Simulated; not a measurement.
# CH₃NO₂: a spread of methods and bases

How do the results and run time of CH₃NO₂ respond when the settings are drawn wide?

Program: an electronic-structure code, Gaussian basis. Level of theory: the settings change from run to run. These are calculated values, not measurements.

## (1) The molecule

An earlier PBE0-D4 in a triple-zeta def2 set relaxation fixed the geometry.

7 atoms, charge 0, spin multiplicity 1.

Atoms are counted from 1 here; the program's logs count them from 0.

Bond lengths: N1–C2 1.349 Å, N1–H5 1.002 Å, N1–H6 1.002 Å, C2–O3 1.206 Å, C2–O4 1.352 Å, O4–H7 0.964 Å. Angles: C2–N1–H5 121.2°, C2–N1–H6 118.3°, H5–N1–H6 120.5°, N1–C2–O3 125.8°, N1–C2–O4 110.8°, O3–C2–O4 123.4°, C2–O4–H7 105.5°.

## (2) B2PLYP/aug-cc-pVTZ

The input, in.yaml:

```yaml
crystal:
  periodic: [false, false, false]
  atoms:
    - {symbol: N, position_ang: [-0.437077, 0.865791, 0.284479]}
    - {symbol: C, position_ang: [0.194324, -0.320421, 0.167126]}
    - {symbol: O, position_ang: [0.624833, -0.982756, 1.078092]}
    - {symbol: O, position_ang: [0.291094, -0.686274, -1.130711]}
    - {symbol: H, position_ang: [-0.781898, 1.351912, -0.521099]}
    - {symbol: H, position_ang: [-0.581792, 1.237472, 1.203191]}
    - {symbol: H, position_ang: [0.751616, -1.533623, -1.126778]}
basis:
  gaussian: {orbitals: aug-cc-pVTZ}
hamiltonian: {xc: {name: B2PLYP}}
```

On the command line:

```bash
$ dft run in.yaml --threads 2 --pin off --events-out ev --progress --plain --max-ram 4352MiB
```

What it wrote:

```text
Functional definition: B2PLYP
  name "B2PLYP"
  cite "Grimme, J. Chem. Phys. 124, 034108 (2006) doi:10.1063/1.2148954"
  cite "Becke, Phys. Rev. A 38, 3098 (1988) doi:10.1103/PhysRevA.38.3098"
  cite "Lee, Yang & Parr, Phys. Rev. B 37, 785 (1988) doi:10.1103/PhysRevB.37.785"
  parameter a = 0.53
  parameter c = 0.27
  exchange = (1 - a)*b88_x + a*exact_x
  correlation = (1 - c)*lyp_c + c*(mp2_os + mp2_ss)
1486 factors; integrals over basis functions are off by at most 1.1e-3 eV
mean field evaluation 1: about -6655.5058 eV, gradient 6.1e1 eV
mean field evaluation 2: about -6655.5046 eV, gradient 6.1e1 eV
mean field evaluation 4: about -6661.4542 eV, gradient 7.0e0 eV
mean field evaluation 8: about -6661.5363 eV, gradient 4.9e-1 eV
mean field evaluation 16: about -6661.5368 eV, gradient 1.0e-4 eV
mean field -6661.53680167 eV, -244.8069621094 hartree, gradient 3.0e-6 eV, S^2 0.000000; 0 other end points of the search recorded, 0 dependent functions left out
4 core orbitals not correlated: weight in the atoms' cores, before any rotation towards them, 1.000 or more for the frozen orbitals, at most 0.000 for the correlated occupied ones
reference -6661.53696090 eV, -244.8069679611 hartree; 12, 12 occupied and 237, 237 virtual orbitals, 1486 factors
second order -27.92047899 eV of doubles, -0.00000000 eV of singles
Total energy: -6669.07549022 eV, -245.0840038040 hartree
```

Wall time 8.5 s (2 threads of Arm Neoverse V1, shared host); peak memory 0.73 GiB.

## (3) PBE-QIDH/def2-TZVPD

in.yaml: that of step 2 with these lines changed.

```diff
@@ -11,3 +11,3 @@
 basis:
-  gaussian: {orbitals: aug-cc-pVTZ}
-hamiltonian: {xc: {name: B2PLYP}}
+  gaussian: {orbitals: def2-TZVPD}
+hamiltonian: {xc: {name: PBE-QIDH}}
```

The command is unchanged.

What it wrote:

```text
Functional definition: PBE-QIDH
  name "PBE-QIDH"
  cite "Brémond, Sancho-García, Pérez-Jiménez & Adamo, J. Chem. Phys. 141, 031101 (2014) doi:10.1063/1.4890314"
  cite "Perdew, Burke & Ernzerhof, Phys. Rev. Lett. 77, 3865 (1996) doi:10.1103/PhysRevLett.77.3865"
  parameter a = 3^(-1/3)
  parameter c = 1/3
  exchange = (1 - a)*pbe_x + a*exact_x
  correlation = (1 - c)*pbe_c + c*(mp2_os + mp2_ss)
1209 factors; integrals over basis functions are off by at most 1.1e-3 eV
mean field evaluation 1: about -6652.4993 eV, gradient 5.2e1 eV
mean field evaluation 2: about -6652.5005 eV, gradient 5.2e1 eV
mean field evaluation 4: about -6656.9529 eV, gradient 5.4e0 eV
mean field evaluation 8: about -6657.0080 eV, gradient 3.9e-1 eV
mean field evaluation 16: about -6657.0085 eV, gradient 2.1e-5 eV
mean field -6657.00849214 eV, -244.6405498038 hartree, gradient 4.2e-6 eV, S^2 0.000000; 0 other end points of the search recorded, 0 dependent functions left out
4 core orbitals not correlated: weight in the atoms' cores, before any rotation towards them, 1.000 or more for the frozen orbitals, at most 0.000 for the correlated occupied ones
reference -6657.00850746 eV, -244.6405503667 hartree; 12, 12 occupied and 165, 165 virtual orbitals, 1209 factors
second order -25.25907049 eV of doubles, -0.00000000 eV of singles
Total energy: -6665.42819762 eV, -244.9499682731 hartree
```

It took 4.2 s on 2 threads of Arm Neoverse V1, shared host; peak memory 0.38 GiB.

## (4) PBE/def2-SVP

Set apart from the defaults: multiplicity 3, a grid of angular degree 11, relativity set to none.

in.yaml: that of step 3 with these lines changed.

```diff
@@ -11,3 +11,5 @@
 basis:
-  gaussian: {orbitals: def2-TZVPD}
-hamiltonian: {xc: {name: PBE-QIDH}}
+  gaussian: {orbitals: def2-SVP, final_grid: {core_spheres: 5, valence_spheres: 4, degree: 11}}
+magnetization: {spin_polarized: true, initial_magnetization: 2}
+hamiltonian: {xc: {name: PBE}, pseudopotentials: {relativity: none}}
+output: {forces: true}
```

The command is unchanged.

What it wrote:

```text
Functional definition: PBE
  name "PBE"
  cite "Perdew, Burke & Ernzerhof, Phys. Rev. Lett. 77, 3865 (1996) doi:10.1103/PhysRevLett.77.3865"
  parent pbe
  parameter kappa = 0.804
  parameter beta = 0.06672455060314922
  exchange = pbe_x(kappa = kappa, mu = beta*pi^2/3)
  correlation = pbe_c(beta = beta)
790 factors; their error is unknown
mean field evaluation 1: about -6644.1600 eV, gradient 4.4e1 eV
mean field evaluation 2: about -6620.0113 eV, gradient 8.0e1 eV
mean field evaluation 4: about -6647.3964 eV, gradient 2.9e1 eV
mean field evaluation 8: about -6649.6127 eV, gradient 1.7e1 eV
mean field evaluation 16: about -6651.8009 eV, gradient 9.7e-2 eV
mean field evaluation 32: about -6651.8042 eV, gradient 1.6e-5 eV
mean field evaluation 64: about -6651.8037 eV, gradient 1.3e-1 eV
mean field evaluation 96: about -6651.7997 eV, gradient 3.9e-2 eV
mean field evaluation 128: about -6651.7854 eV, gradient 8.0e-1 eV
mean field -6651.80415289 eV, -244.4492938639 hartree, gradient 7.9e-6 eV, S^2 2.002917; 8 other end points of the search recorded, 0 dependent functions left out
the calculation of the forces begins
reference -6651.80417526 eV, -244.4492946861 hartree; 17, 15 occupied and 54, 56 virtual orbitals, 790 factors
Total energy: -6651.80417526 eV, -244.4492946861 hartree
Atom 0 at    -0.437077     0.865791     0.284479 Å, force    -1.142169     2.759676     1.212410 eV/Å
Atom 1 at     0.194324    -0.320421     0.167126 Å, force    -1.179483     3.049412    -6.455096 eV/Å
Atom 2 at     0.624833    -0.982756     1.078092 Å, force     3.223487    -5.326357     8.084183 eV/Å
Atom 3 at     0.291094    -0.686274    -1.130711 Å, force    -0.148411    -0.933809    -2.894478 eV/Å
Atom 4 at    -0.781898     1.351912    -0.521099 Å, force    -0.454724     0.615840    -0.762353 eV/Å
Atom 5 at    -0.581792     1.237472     1.203191 Å, force    -0.520122     0.342033     0.862950 eV/Å
Atom 6 at     0.751616    -1.533623    -1.126778 Å, force     0.221421    -0.506796    -0.047616 eV/Å
Dipole moment:    -0.223930     0.367178    -0.074097 e Å
```

Run time: 6 s. Hardware: 2 threads of Arm Neoverse V1, shared host.

Largest force 10.204 eV/Å, dipole 2.10 D, ⟨S²⟩ 2.003.

## (5) SPW92/6-31G

This run has a point charge of 0.50 e beside it, high accuracy, the search for lower states set to light.

in.yaml: that of step 4 with these lines changed.

```diff
@@ -11,5 +11,6 @@
 basis:
-  gaussian: {orbitals: def2-SVP, final_grid: {core_spheres: 5, valence_spheres: 4, degree: 11}}
-magnetization: {spin_polarized: true, initial_magnetization: 2}
-hamiltonian: {xc: {name: PBE}, pseudopotentials: {relativity: none}}
+  gaussian: {orbitals: 6-31G, point_charges: [{charge: 0.50, position_ang: [3.278, -0.471, 0.167]}]}
+hamiltonian: {xc: {name: SPW92}}
+accuracy: high
+scf: {lower_state_search: light}
 output: {forces: true}
```

The command is unchanged.

What it wrote:

```text
Functional definition: SPW92
  name "SPW92"
  cite "Dirac, Proc. Camb. Phil. Soc. 26, 376 (1930) doi:10.1017/S0305004100016108"
  cite "Slater, Phys. Rev. 81, 385 (1951) doi:10.1103/PhysRev.81.385"
  cite "Perdew & Wang, Phys. Rev. B 45, 13244 (1992) doi:10.1103/PhysRevB.45.13244"
  exchange = slater_x
  correlation = pw_c
1020 factors; integrals over basis functions are off by at most 3.4e-9 eV
mean field evaluation 1: about -6608.2636 eV, gradient 7.1e1 eV
mean field evaluation 2: about -6589.3856 eV, gradient 1.2e2 eV
mean field evaluation 4: about -6617.3187 eV, gradient 6.9e0 eV
mean field evaluation 8: about -6617.3866 eV, gradient 5.0e-1 eV
mean field evaluation 16: about -6617.3872 eV, gradient 1.2e-5 eV
mean field -6617.38720942 eV, -243.1844945200 hartree, gradient 1.7e-8 eV, S^2 0.000000; 0 other end points of the search recorded, 0 dependent functions left out
the calculation of the forces begins
reference -6617.38721119 eV, -243.1844945852 hartree; 16, 16 occupied and 26, 26 virtual orbitals, 1020 factors
Total energy: -6617.38721119 eV, -243.1844945852 hartree
Atom 0 at    -0.437077     0.865791     0.284479 Å, force     0.377537    -0.459630    -0.057862 eV/Å
Atom 1 at     0.194324    -0.320421     0.167126 Å, force    -1.656492     2.482987    -1.122889 eV/Å
Atom 2 at     0.624833    -0.982756     1.078092 Å, force     1.628328    -1.864163     2.357646 eV/Å
Atom 3 at     0.291094    -0.686274    -1.130711 Å, force    -0.139245     0.623145    -0.958368 eV/Å
Atom 4 at    -0.781898     1.351912    -0.521099 Å, force    -0.301062     0.322473    -0.561333 eV/Å
Atom 5 at    -0.581792     1.237472     1.203191 Å, force    -0.183818     0.276644     0.626774 eV/Å
Atom 6 at     0.751616    -1.533623    -1.126778 Å, force     0.377476    -1.357456    -0.432266 eV/Å
Dipole moment:    -0.312430     0.395518    -0.258630 e Å
```

Wall time 1.3 s (2 threads of Arm Neoverse V1, shared host).

Largest force 3.418 eV/Å, dipole 2.72 D.

## (6) wPBEh/pcseg-2

Set apart from the defaults: charge -1, multiplicity 2, atoms shaken by 0.15 Å, a point charge of -1.00 e beside it.

The input, in.yaml:

```yaml
crystal:
  periodic: [false, false, false]
  atoms:
    - {symbol: N, position_ang: [-0.299877, 0.595314, 0.483735]}
    - {symbol: C, position_ang: [0.166672, -0.221712, 0.189206]}
    - {symbol: O, position_ang: [0.675277, -0.918048, 1.148443]}
    - {symbol: O, position_ang: [0.363330, -0.580418, -1.091074]}
    - {symbol: H, position_ang: [-0.882561, 1.087352, -0.571118]}
    - {symbol: H, position_ang: [-0.633226, 1.166095, 1.468933]}
    - {symbol: H, position_ang: [0.718389, -1.579248, -0.985725]}
basis:
  gaussian: {orbitals: pcseg-2, point_charges: [{charge: -1.00, position_ang: [4.119, 0.907, 0.710]}]}
total_charge: -1
magnetization: {spin_polarized: true, initial_magnetization: 1}
hamiltonian: {xc: {name: wPBEh}}
```

Same command.

What it wrote:

```text
Functional definition: wPBEh
  name "wPBEh"
  cite "Heyd, Scuseria & Ernzerhof, J. Chem. Phys. 118, 8207 (2003) doi:10.1063/1.1564060"
  cite "Krukau, Vydrov, Izmaylov & Scuseria, J. Chem. Phys. 125, 224106 (2006) doi:10.1063/1.2404663"
  cite "Heyd & Scuseria, J. Chem. Phys. 120, 7274 (2004) doi:10.1063/1.1668634"
  cite "Ernzerhof & Perdew, J. Chem. Phys. 109, 3313 (1998) doi:10.1063/1.476928"
  cite "Perdew, Burke & Ernzerhof, Phys. Rev. Lett. 77, 3865 (1996) doi:10.1103/PhysRevLett.77.3865"
  parent pbe
  parameter a = 0.25
  parameter omega = 0.11/bohr
  exchange = wpbe_x - a*pbe_x_sr(omega) + a*exact_x_sr(omega)
  correlation = pbe_c
776 factors; their error is unknown
68 factors; integrals over basis functions are off by at most 4.4e-7 eV
mean field evaluation 1: about -6649.8428 eV, gradient 3.5e1 eV
mean field evaluation 2: about -6638.7442 eV, gradient 6.0e1 eV
mean field evaluation 4: about -6654.0855 eV, gradient 6.3e0 eV
mean field evaluation 8: about -6654.2518 eV, gradient 2.7e-1 eV
mean field evaluation 16: about -6654.2711 eV, gradient 5.1e-3 eV
mean field -6654.27107448 eV, -244.5399515600 hartree, gradient 4.4e-5 eV, S^2 0.755723; 2 other end points of the search recorded, 0 dependent functions left out
reference -6654.27111989 eV, -244.5399532289 hartree; 17, 16 occupied and 145, 146 virtual orbitals, 776 factors
Total energy: -6654.27111989 eV, -244.5399532289 hartree
```

Run time: 6 s. Hardware: 2 threads of Arm Neoverse V1, shared host; peak memory 0.37 GiB.

⟨S²⟩ 0.756.

[end of part 1 of 2]
